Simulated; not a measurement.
Molecule: t-butyl radical, C$_{4}$H$_{9}$, charge 0, multiplicity 2. SMILES: C[C](C)C
Geometry: optimised at B3LYP-D3(BJ)/def2-TZVP.

Wanted: enthalpy of formation at 298 K, in kcal/mol. Set-up: no spin-orbit coupling; dispersion terms only where a functional's name holds one; non-relativistic; open shells spin-unrestricted. Ab initio and DFT rows: single points at B3LYP-D3(BJ) geometries, with unscaled harmonic terms from B3LYP/6-31G* at its own minima, enthalpies of formation by atomisation with measured atoms.

```tsv
species	coefficient	E at HF/STO-3G, Eh	E at wB97X-V/def2-TZVPD, Eh	H(298 K) - E, kcal/mol
C[C](C)C	+1	-154.83213	-157.80209	78.17
C atom	-4	-37.19839	-37.84665	-
H atom	-9	-0.46658	-0.50049	-
```

The atoms take no thermal term, since their enthalpies of formation at 0 K are used: the result is the sum of coefficient times E, plus the molecule's thermal term, plus number times (enthalpy of formation minus H(298) - H(0)) over the atoms. Measured values of the atoms (G2/97 table in ASE), kcal/mol:

```
atom  number  enthalpy of formation of the gas at 0 K  H(298) - H(0) of the element's standard state
----  ------  ---------------------------------------  ---------------------------------------------
C          4                                   169.98                                           0.25
H          9                                    51.63                                           1.01
```

Measured values: G2/97 table in ASE (Curtiss et al.); they hold spin-orbit and core effects, anharmonicity.  Value to compare with, the measured value: 12.3 kcal/mol. 1 Eh = 627.5095 kcal/mol.

**Question.** Compute it at each level from the table, and compare with the measured value.

**Answer.** 
- HF/STO-3G: the sum of coefficient times E is -1.83935 Eh, or -1154.21 kcal/mol; the thermal terms add 78.17; the atoms' measured terms add 1134.50. Result: 58.5 kcal/mol. Its error against the measured value is 46.2 kcal/mol.
- wB97X-V/def2-TZVPD: the sum of coefficient times E is -1.91108 Eh, or -1199.22 kcal/mol; the thermal terms add 78.17; the atoms' measured terms add 1134.50. Result: 13.4 kcal/mol. Its error against the measured value is 1.1 kcal/mol.
